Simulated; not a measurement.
For zinc-blende CuI, PBEsol+SOC (PAW) gives:

```
Property                           Value
------------------------------  --------
equilibrium lattice constant a   5.942 Å
bulk modulus B0                 49.0 GPa
```

**Question.** What does r²SCANh (PAW) give for the same quantities?

**Answer.** 
- lattice constant a: 6.038 Å (rises by 1.6 %)
- bulk modulus: 42.1 GPa (falls by 14 %)

For comparison: lattice constant a 6.053 ± 0.003 Å (measured, temperature not stated, no zero-point or thermal correction, our sources range from 6.044 to 6.054; as tabulated in arXiv:2305.18931); bulk modulus 36.6 GPa (measured, temperature not stated, not corrected to a static lattice; as tabulated in Gopakumar et al. (2017), arXiv:1612.07068).

Changes are worked out from the printed values.

Unless a cell is named, each level is at its own relaxed cell (PBEsol+SOC 26.22, r²SCANh 27.51 Å³/atom).

The program's density-functional and Hartree–Fock values are scalar-relativistic unless marked +SOC, with PAW data made under PBE.
